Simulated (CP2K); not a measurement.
**H2CO (formaldehyde) at BLYP-D3(BJ)/DZVP-MOLOPT-SR-GTH (core potential)**

Aim: the vertical ionisation energy of H2CO (formaldehyde) at BLYP-D3(BJ)/DZVP-MOLOPT-SR-GTH (core potential), from 2 runs. 

The calculation is run with CP2K 2026.2.

**Measured values to compare with.**

NIST CCCBDB quotes, for the gas: vertical ionisation energy 10.88 eV; dipole moment 2.33 D.

The results are compared with them further down.

## Step 1: Starting point

H2CO: 4 atoms, total charge 0, spin state singlet. SMILES: `C=O`. The shape is that of a PBE0-D4/def2-TZVP optimisation.

Bond lengths: C1–O2 1.195 Å, C1–H3 1.109 Å, C1–H4 1.109 Å. Angles: O2–C1–H3 122.0°, O2–C1–H4 122.0°, H3–C1–H4 116.0°.

## Step 2: The energy at BLYP-D3(BJ)/DZVP-MOLOPT-SR-GTH (core potential)

The input, run.inp:

```
&FORCE_EVAL
  METHOD Quickstep
  &DFT
    BASIS_SET_FILE_NAME BASIS_MOLOPT
    POTENTIAL_FILE_NAME GTH_POTENTIALS
    &QS
      METHOD GPW
      EPS_DEFAULT 1.0E-10
    &END QS
    &MGRID
      CUTOFF 400
      REL_CUTOFF 50
      NGRIDS 4
    &END MGRID
    # no periodic images
    &POISSON
      PERIODIC NONE
      POISSON_SOLVER MULTIPOLE
    &END POISSON
    # SCF settings
    &SCF
      SCF_GUESS ATOMIC
      EPS_SCF 1.0E-06
      MAX_SCF 30
      &OT
        MINIMIZER DIIS
        PRECONDITIONER FULL_SINGLE_INVERSE
      &END OT
      &OUTER_SCF
        EPS_SCF 1.0E-06
        MAX_SCF 5
      &END OUTER_SCF
    &END SCF
    &XC
      &XC_FUNCTIONAL BLYP
      &END XC_FUNCTIONAL
      &VDW_POTENTIAL
        POTENTIAL_TYPE PAIR_POTENTIAL
        &PAIR_POTENTIAL
          TYPE DFTD3(BJ)
          PARAMETER_FILE_NAME dftd3.dat
          REFERENCE_FUNCTIONAL BLYP
          R_CUTOFF 15
        &END PAIR_POTENTIAL
      &END VDW_POTENTIAL
    &END XC
    # extra output
    &PRINT
      &MOMENTS
        PERIODIC F
        REFERENCE COM
        MAX_MOMENT 1
      &END MOMENTS
      &MO_CUBES
        NLUMO 5
        NHOMO -1
        WRITE_CUBE F
      &END MO_CUBES
      &HIRSHFELD OFF
      &END HIRSHFELD
    &END PRINT
  &END DFT
  &SUBSYS
    &CELL
      ABC 8.2 8.7 8.6
      PERIODIC NONE
    &END CELL
    &COORD
      C     -0.002800    -0.002200    -0.003300
      O      0.692000     0.544400     0.801300
      H     -0.544800     0.559700    -0.790500
      H     -0.144300    -1.101900    -0.007500
    &END COORD
    &TOPOLOGY
      &CENTER_COORDINATES
      &END CENTER_COORDINATES
    &END TOPOLOGY
    &KIND C
      BASIS_SET DZVP-MOLOPT-SR-GTH-q4
      POTENTIAL GTH-BLYP-q4
    &END KIND
    &KIND O
      BASIS_SET DZVP-MOLOPT-SR-GTH-q6
      POTENTIAL GTH-BLYP-q6
    &END KIND
    &KIND H
      BASIS_SET DZVP-MOLOPT-SR-GTH-q1
      POTENTIAL GTH-BLYP-q1
    &END KIND
  &END SUBSYS
&END FORCE_EVAL
&GLOBAL
  PROJECT_NAME run
  RUN_TYPE ENERGY
  PRINT_LEVEL MEDIUM
&END GLOBAL
```

The run is started by

```sh
$ OMP_NUM_THREADS=1 cp2k.psmp -i run.inp > run.out 2>&1
```

Log:

```text
CP2K| version string:                                       CP2K version 2026.2
[...]
 GLOBAL| Method name                                                        CP2K
[...]
 GLOBAL| Run type                                                         ENERGY
[...]
 DFT| Spin restricted Kohn-Sham (RKS) calculation                            RKS
 DFT| Multiplicity                                                             1
[...]
 DFT| Charge                                                                   0
[...]
 FUNCTIONAL| BECKE88:
 FUNCTIONAL| LYP:
[...]
 QS| Method:                                                                 GPW
[...]
 QS| Density cutoff [a.u.]:                                                200.0
[...]
 QS| Relative density cutoff [a.u.]:                                        25.0
[...]
                             - Atoms:                                          4
[...]
                             - Spherical basis functions:                     36
[...]
 Number of electrons:                                                         12
[...]
     1 OT DIIS     0.80E-01    0.4     0.22688040       -21.8074734422 -2.18E+01
[...]
    27 OT DIIS     0.80E-01    0.4     0.00000074       -22.8409743750 -4.82E-11
  *** SCF run converged in    27 steps ***
[...]
  Overlap energy of the core charge distribution:               0.00000099124336
  Self energy of the core charge distribution:                -57.89160527202472
  Core Hamiltonian energy:                                     17.05425306794486
  Hartree energy:                                              23.88574120981858
  Exchange-correlation energy:                                 -5.88708019905642
  Dispersion energy:                                           -0.00228417288376
  Total energy:                                               -22.84097437495810
[...]
                     Mulliken Population Analysis
 #  Atom  Element  Kind  Atomic population                           Net charge
       1     C        1          3.858936                              0.141064
       2     O        2          6.248721                             -0.248721
       3     H        3          0.946236                              0.053764
       4     H        3          0.946107                              0.053893
 # Total charge                             12.000000                 -0.000000
[...]
  Dipole moment [Debye]
    X= -0.1288034E+01 Y= -0.1012725E+01 Z= -0.1488518E+01  Total=      2.2136689
[...]
 HOMO - LUMO gap [eV] :    3.880847
 ENERGY| Total FORCE_EVAL ( QS ) energy [hartree]            -22.840974374958101
[...]
```

It took 13 s on 1 thread of Arm Neoverse V2, shared host; peak memory 0.56 GiB.

## Step 3: The doublet cation at the same level

The input, mol.inp:

```
&FORCE_EVAL
  METHOD QS
  &DFT
    BASIS_SET_FILE_NAME BASIS_MOLOPT
    POTENTIAL_FILE_NAME GTH_POTENTIALS
    CHARGE 1
    MULTIPLICITY 2
    UNRESTRICTED_KOHN_SHAM T
    &QS
      METHOD GPW
      EPS_DEFAULT 1.0E-10
    &END
    &MGRID
      CUTOFF 400
      REL_CUTOFF 50
      NGRIDS 4
    &END
    &POISSON
      PERIODIC NONE
      POISSON_SOLVER MULTIPOLE
    &END
    &SCF
      SCF_GUESS ATOMIC
      EPS_SCF 1.0E-06
      MAX_SCF 50
      &OT ON
        MINIMIZER DIIS
        PRECONDITIONER FULL_ALL
      &END
      &OUTER_SCF
        EPS_SCF 1.0E-06
        MAX_SCF 5
      &END
    &END
    &XC
      &XC_FUNCTIONAL BLYP
      &END
      &VDW_POTENTIAL
        POTENTIAL_TYPE PAIR_POTENTIAL
        &PAIR_POTENTIAL
          TYPE DFTD3(BJ)
          PARAMETER_FILE_NAME dftd3.dat
          REFERENCE_FUNCTIONAL BLYP
          R_CUTOFF 15
        &END
      &END
    &END
    &PRINT
      &MOMENTS
        PERIODIC F
        REFERENCE COM
        MAX_MOMENT 1
      &END
      &MO_CUBES
        NLUMO 1
        NHOMO -1
        WRITE_CUBE F
      &END
      &HIRSHFELD OFF
      &END
    &END
  &END
  &SUBSYS
    &CELL
      ABC [angstrom] 8.2 8.7 8.6
      PERIODIC NONE
    &END
    &COORD
      UNIT bohr
      C     -0.0052912    -0.0041574    -0.0062361
      O      1.3076905     1.0287669     1.5142375
      H     -1.0295228     1.0576797    -1.4938285
      H     -0.2726875    -2.0822892    -0.0141729
    &END
    &TOPOLOGY
      &CENTER_COORDINATES
      &END
    &END
    &KIND C
      BASIS_SET DZVP-MOLOPT-SR-GTH-q4
      POTENTIAL GTH-BLYP-q4
    &END
    &KIND O
      BASIS_SET DZVP-MOLOPT-SR-GTH-q6
      POTENTIAL GTH-BLYP-q6
    &END
    &KIND H
      BASIS_SET DZVP-MOLOPT-SR-GTH-q1
      POTENTIAL GTH-BLYP-q1
    &END
  &END
&END

&GLOBAL
  PROJECT mol
  RUN_TYPE ENERGY
  PRINT_LEVEL MEDIUM
&END
```

The run is started by

```sh
$ OMP_NUM_THREADS=1 cp2k.psmp -i mol.inp -o mol.out
```

Log:

```text
CP2K| version string:                                       CP2K version 2026.2
[...]
 GLOBAL| Method name                                                        CP2K
[...]
 GLOBAL| Run type                                                         ENERGY
[...]
 DFT| Spin unrestricted (spin-polarized) Kohn-Sham calculation               UKS
 DFT| Multiplicity                                                             2
[...]
 DFT| Charge                                                                   1
[...]
 FUNCTIONAL| BECKE88:
 FUNCTIONAL| LYP:
[...]
 QS| Method:                                                                 GPW
[...]
 QS| Density cutoff [a.u.]:                                                200.0
[...]
 QS| Relative density cutoff [a.u.]:                                        25.0
[...]
                             - Atoms:                                          4
[...]
                             - Spherical basis functions:                     36
[...]
 Number of electrons:                                                          6
[...]
     1 OT DIIS     0.15E+00    0.8     0.11935749       -21.4452719428 -2.14E+01
[...]
    21 OT DIIS     0.15E+00    0.9     0.00000076       -22.4523168492 -1.52E-10
  *** SCF run converged in    21 steps ***
[...]
  Overlap energy of the core charge distribution:               0.00000099124379
  Self energy of the core charge distribution:                -57.89160527202472
  Core Hamiltonian energy:                                     16.52439528896073
  Hartree energy:                                              24.42557901702725
  Exchange-correlation energy:                                 -5.50840270148448
  Dispersion energy:                                           -0.00228417288582
  Total energy:                                               -22.45231684916326
[...]
                     Mulliken Population Analysis
 #  Atom  Element  Kind  Atomic population (alpha,beta) Net charge  Spin moment
       1     C        1         1.766697     1.790482     0.442821    -0.023785
       2     O        2         3.257635     2.489820     0.252545     0.767815
       3     H        3         0.487807     0.359889     0.152304     0.127918
       4     H        3         0.487861     0.359808     0.152330     0.128053
 # Total charge and spin        6.000000     5.000000     1.000000     1.000000
[...]
  Dipole moment [Debye]
    X= -0.2020779E+01 Y= -0.1587949E+01 Z= -0.2338567E+01  Total=      3.4747699
[...]
 HOMO - LUMO gap [eV] :    4.721215
 ENERGY| Total FORCE_EVAL ( QS ) energy [hartree]            -22.452316849163260
[...]
```

Run time: 20 s. Hardware: 1 thread of Arm Neoverse V2, shared host; peak memory 0.7 GiB.

## Step 4: Results

At BLYP-D3(BJ)/DZVP-MOLOPT-SR-GTH (core potential):

```
                                          quantity         value
                        singlet H2CO: total energy  -22.84097 Eh
                       singlet H2CO: dipole moment        2.21 D
                         singlet H2CO: HOMO energy      -6.05 eV
                         singlet H2CO: LUMO energy      -2.17 eV
                       singlet H2CO: HOMO–LUMO gap       3.88 eV
                   singlet H2CO: dispersion energy  -6.00 kJ/mol
                      doublet cation: total energy  -22.45232 Eh
doublet cation: HOMO energy (highest over α and β)     -17.53 eV
 doublet cation: LUMO energy (lowest over α and β)     -15.04 eV
                 doublet cation: dispersion energy  -6.00 kJ/mol
                              doublet cation: ⟨S²⟩         0.756
vertical ionisation energy (to the doublet cation)     10.576 eV
```

In words: Removing an electron at fixed nuclei costs 10.58 eV (1020 kJ/mol). The negative HOMO energy of the first species, 6.05 eV, lies 4.53 eV below that difference. The measured vertical value is 10.88 eV (NIST CCCBDB): this level is 0.30 eV (2.8 %) too low. At BLYP-D3(BJ)/DZVP-MOLOPT-SR-GTH: The measured dipole moment is 2.33 D (NIST CCCBDB); the computed value is 0.12 D (5 %) too low.
